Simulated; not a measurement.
According to PBEsol in a plane-wave PAW code, CuAu in the L1₀ or tetragonal B2 structure (P4/mmm) relaxes to a = 2.835 Å, c = 3.536 Å. Cu has 12 nearest neighbours from 2.67 Å (cuboctahedral); Au has 12 nearest neighbours from 2.67 Å (cuboctahedral). Its formation energy from the elements is -0.058 eV/atom, with no fitted shifts.

Electronic character: metallic (no gap). Gap from PBEsol with spin–orbit coupling: none (metallic).

The bulk modulus is 171 GPa. The relaxed-ion elastic constants in GPa are C11 = 201, C12 = 151, C13 = 163, C33 = 180, C44 = 76.4, C66 = 46.1. The elastic constants imply a Debye temperature near 216 K. The highest mode at Γ lies at 204 cm⁻¹.

Measured, for comparison: a (Å) 2.800 [temperature not stated; as given in Niraj K. Nepal, Santosh Adhikari, Jefferson E. Bates et al., Physical review. B. (2019), arXiv:1905.09348] against 2.835; c (Å) 3.670 [temperature not stated; as given in arXiv:1607.02532] against 3.536; ΔH_f (eV/atom) -0.09 [room temperature; 320 K; as given in Niraj K. Nepal, Santosh Adhikari, Jefferson E. Bates et al., Physical review. B. (2019), arXiv:1905.09348] against -0.06. The calculation is for a static lattice.

Symmetry was held in the PBEsol relaxation; of distortions, only those at the zone centre were tested. The run is not spin-polarised. As this level gives no gap, shear constants depend on the k-mesh and smearing (Fermi–Dirac, 0.1 eV here). As this level gives no gap, phonon frequencies hold no LO–TO term and depend on the k-mesh and smearing (Fermi–Dirac, 0.1 eV here). Axis ratios of metals converge slowly with the k-mesh, so a and c are less sure than the volume. The references are the lowest solids computed at this level, not always the standard phases. Spin–orbit coupling is left out wherever it is not named.

Potentials: the earlier of the program's two PAW sets. The files were generated under PBE; for other functionals the program regenerates the frozen cores, and for LDA and PBEsol the local potential too.
